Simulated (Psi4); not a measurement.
**C4H6 (SMILES C=C1CC1) at wB97X-V/def2-SVP**

Aim: the vertical ionisation energy of C4H6 at wB97X-V/def2-SVP, from 2 runs. 

Program for the calculation: Psi4 1.11.

1 further run of the same task is left out (set aside as unsound or not needed).

**Experimental background.**

NIST CCCBDB quotes, for the gas: dipole moment 0.4 D.

The runs below are set against these values where they give the same quantity.

## 1. Starting point

C4H6 has 10 atoms, charge 0, and is taken as a singlet. As SMILES, `C=C1CC1`. The coordinates come from a PBE0-D4/def2-TZVP relaxation.

Bond lengths: C1–C2 1.314 Å, C2–C3 1.458 Å, C2–C4 1.458 Å, C3–C4 1.528 Å, C1–H5 1.085 Å, C1–H6 1.085 Å, C3–H7 1.085 Å, C3–H8 1.085 Å, C4–H9 1.085 Å, C4–H10 1.085 Å. Some angles: C1–C2–C3 148.4°, C1–C2–C4 148.4°, C3–C2–C4 63.2°, C2–C3–C4 58.4°, C2–C4–C3 58.4°, C2–C1–H5 121.2°, C2–C1–H6 121.2°, C2–C3–H7 118.7°, C2–C3–H8 118.7°, C4–C3–H7 117.7°.

## 2. The energy at wB97X-V/def2-SVP

File input.dat:

```
memory 2.2 GB

molecule mol {
  C     -1.246550     0.749310    -0.827290
  C     -0.267200     0.160900    -0.177320
  C      0.559730    -1.024530     0.014480
  C      0.756050     0.233700     0.858730
  H     -1.784520     0.237140    -1.617880
  H     -1.546990     1.765000    -0.593050
  H      0.122140    -1.892780     0.496620
  H      1.316520    -1.257730    -0.727620
  H      1.642590     0.831980     0.674530
  H      0.448240     0.197000     1.898790
  symmetry c1
  no_reorient
  no_com
}

set globals {
  puream               true
  e_convergence        1e-09
  d_convergence        1e-08
  scf_type             pk
  dft_radial_points    99
  dft_spherical_points 590
}

energy_value, wavefunction = energy('wb97x-v/def2-SVP', return_wfn=True)
print_variables()
```

The run is started by

```
$ psi4 input.dat output.dat -n 1
```

output.dat:

```text
[...]
  Running in c1 symmetry.
[...]
  Nuclear repulsion =  109.841328026257159
[...]
  Multiplicity = 1
[...]
  Nalpha       = 15
  Nbeta        = 15
[...]
    Number of basis functions: 86
[...]
   @RKS iter   1:  -155.66871821569615   -3.25030e-01   5.55469e-03 DIIS/ADIIS
[...]
   @RKS iter  11:  -155.80467205121812   -1.59162e-12   2.23533e-09 DIIS
[...]
    Orbital Energies [Eh]
    ---------------------
    Doubly Occupied:
       1A    -10.292571     2A    -10.288763     3A    -10.288680
       4A    -10.276802     5A     -0.997037     6A     -0.839732
       7A     -0.727140     8A     -0.646695     9A     -0.594161
      10A     -0.576410    11A     -0.542995    12A     -0.474545
      13A     -0.413748    14A     -0.393024    15A     -0.358489
[...]
  @RKS Final Energy:  -155.80467205121812
   => Energetics <=
    Nuclear Repulsion Energy =            109.8413280262571590
    One-Electron Energy =                -425.1352383157548047
    Two-Electron Energy =                 175.6385669059231418
    DFT Exchange-Correlation Energy =     -16.2670120706886507
    Empirical Dispersion Energy =           0.0000000000000000
    VV10 Nonlocal Energy =                  0.1176834030450623
    Total Energy =                       -155.8046720512181196
[...]
 Multipole Moments:
 ------------------------------------------------------------------------------------
     Multipole            Electronic (a.u.)      Nuclear  (a.u.)        Total (a.u.)
 ------------------------------------------------------------------------------------
 L = 1.  Multiply by 2.5417464519 to convert [e a0] to [Debye]
 Dipole X            :          1.9782437           -1.8705265            0.1077172
 Dipole Y            :         -1.1927619            1.1279586           -0.0648033
 Dipole Z            :          1.3131308           -1.2415690            0.0715618
 Magnitude           :                                                    0.1446498
[...]
```

It took 4.5 min on 1 thread of Intel Xeon Platinum 8259CL at 2.50GHz (Skylake/Cascade Lake), shared host; peak memory 1 GiB.

## 3. The doublet cation, same level

File c4h6.xyz:

```xyz
10
C4H6
C     -1.246550     0.749310    -0.827290
C     -0.267200     0.160900    -0.177320
C      0.559730    -1.024530     0.014480
C      0.756050     0.233700     0.858730
H     -1.784520     0.237140    -1.617880
H     -1.546990     1.765000    -0.593050
H      0.122140    -1.892780     0.496620
H      1.316520    -1.257730    -0.727620
H      1.642590     0.831980     0.674530
H      0.448240     0.197000     1.898790
```

File job.py:

```python
import psi4

psi4.set_memory('2200 MB')
psi4.set_num_threads(1)
psi4.set_output_file('output.dat', False)

with open('c4h6.xyz') as f:
    atoms = ''.join(f.readlines()[2:])
m = psi4.geometry('1 2\n' + atoms + 'symmetry c1\nno_reorient\nno_com')

options = {'reference': 'uks', 'puream': True, 'e_convergence': 1e-09, 'd_convergence': 1e-08, 'scf_type': 'pk', 'dft_radial_points': 99, 'dft_spherical_points': 590, 'maxiter': 100}
psi4.set_options(options)

e_tot = psi4.energy('wb97x-v/def2-SVP')
print(f'wb97x-v/def2-SVP energy: {e_tot:.10f} Eh')
```

The run is started by

```
$ python job.py
```

output.dat:

```text
[...]
  Running in c1 symmetry.
[...]
  Nuclear repulsion =  109.841328026257159
[...]
  Multiplicity = 2
[...]
  Nalpha       = 15
  Nbeta        = 14
[...]
    Number of basis functions: 86
[...]
   @UKS iter   1:  -155.37639881344921   -3.27110e-02   3.97069e-03 DIIS/ADIIS
[...]
   @UKS iter  15:  -155.44626377851893   -5.49960e-11   9.16394e-09 DIIS
[...]
   @S^2 Observed:                7.515375033E-01
[...]
    Orbital Energies [Eh]
    ---------------------
    Alpha Occupied:
       1A    -10.606100     2A    -10.598150     3A    -10.516380
       4A    -10.516290     5A     -1.262263     6A     -1.147270
       7A     -0.956206     8A     -0.903354     9A     -0.840167
      10A     -0.832380    11A     -0.823284    12A     -0.692786
      13A     -0.671622    14A     -0.650774    15A     -0.646915
    Alpha Virtual:
      16A     -0.188897    17A     -0.025043    18A     -0.020937
      19A     -0.009386    20A      0.026304    21A      0.029299
      22A      0.071097    23A      0.095709    24A      0.102443
      25A      0.145561    26A      0.185071    27A      0.201397
[...]
  @UKS Final Energy:  -155.44626377851893
   => Energetics <=
    Nuclear Repulsion Energy =            109.8413280262571590
    One-Electron Energy =                -417.3666056692841266
    Two-Electron Energy =                 168.0910178391225713
    DFT Exchange-Correlation Energy =     -16.1272245687145244
    Empirical Dispersion Energy =           0.0000000000000000
    VV10 Nonlocal Energy =                  0.1152205941000162
    Total Energy =                       -155.4462637785189258
[...]
 Multipole Moments:
 ------------------------------------------------------------------------------------
     Multipole            Electronic (a.u.)      Nuclear  (a.u.)        Total (a.u.)
 ------------------------------------------------------------------------------------
 L = 1.  Multiply by 2.5417464519 to convert [e a0] to [Debye]
 Dipole X            :          1.2215371           -1.8705265           -0.6489894
 Dipole Y            :         -0.7377697            1.1279586            0.3901890
 Dipole Z            :          0.8108754           -1.2415690           -0.4306936
 Magnitude           :                                                    0.8711668
[...]
```

On the terminal:

```text
wb97x-v/def2-SVP energy: -155.4462637785 Eh
```

Run time: 6.3 min. Hardware: 1 thread of Intel Xeon Platinum 8259CL at 2.50GHz (Skylake/Cascade Lake), shared host; peak memory 1 GiB.

## 4. What came out

Level: wB97X-V/def2-SVP.

| quantity | value |
| --- | --- |
| singlet C4H6: total energy | -155.80467 Eh |
| singlet C4H6: dipole moment | 0.37 D |
| singlet C4H6: HOMO energy | -9.75 eV |
| singlet C4H6: LUMO energy | 2.59 eV |
| singlet C4H6: HOMO–LUMO gap | 12.35 eV |
| doublet cation: total energy | -155.44626 Eh |
| doublet cation: HOMO energy (highest over α and β) | -17.56 eV |
| doublet cation: LUMO energy (lowest over α and β) | -9.75 eV |
| doublet cation: ⟨S²⟩ | 0.752 |
| vertical ionisation energy (to the doublet cation) | 9.753 eV |

**Reading.** The vertical ionisation energy comes to 9.75 eV (941 kJ/mol). −ε(HOMO) before ionisation, 9.75 eV, is 0.00 eV above this ionisation energy. At wB97X-V/def2-SVP: Experiment gives 0.40 D for the dipole moment (NIST CCCBDB), so the computed value is 0.03 D (8 %) too low.
